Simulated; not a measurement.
One crystal and one scan (energy against volume) at two levels, PBE (plane waves to 420 eV, PAW, scalar-relativistic) and PBEsol (plane waves to 420 eV, PAW, scalar-relativistic), each from its own relaxed cell and on its own mesh.

The crystal is MgO (rock salt); the cell is scaled evenly about its relaxed volume V₀.

Energies are smeared free energies. MgO was relaxed with its symmetry unable to fall. One of the two relaxations began in P3_121, the other in rock salt; both ended in rock salt.

```
quantity                                                   run 1  run 2
---------------------------------------------------------  -----  -----
Lattice constant a (Å)                                     4.254  4.214
Band gap of the relaxed cell, no spin-orbit coupling (eV)   4.46   4.62
Bulk modulus B₀ (third-order Birch-Murnaghan fit) (GPa)    149.1  157.4
```

### Question
Which run is which level?

### Answer
Run 1 is PBE, run 2 is PBEsol. PBE gives the higher value for: lattice constant a. PBE gives the lower value for: band gap of the relaxed cell, no spin-orbit coupling; bulk modulus B₀. For the lattice constant a the reference is 4.189 Å (measured, corrected to the static lattice; as given in Daniel Mejia-Rodriguez, S. B. Trickey, Physical Review B (2018), arXiv:1807.09216): PBEsol lies nearer. For the bulk modulus B₀ the reference is 169.8 GPa (measured, corrected to the static lattice; as given in Daniel Mejia-Rodriguez, S. B. Trickey, Physical Review B (2018), arXiv:1807.09216): both lie below it, PBEsol nearer. 

(A scan under strain: stresses follow from slopes of the energy per volume, elastic moduli from its curvatures.)
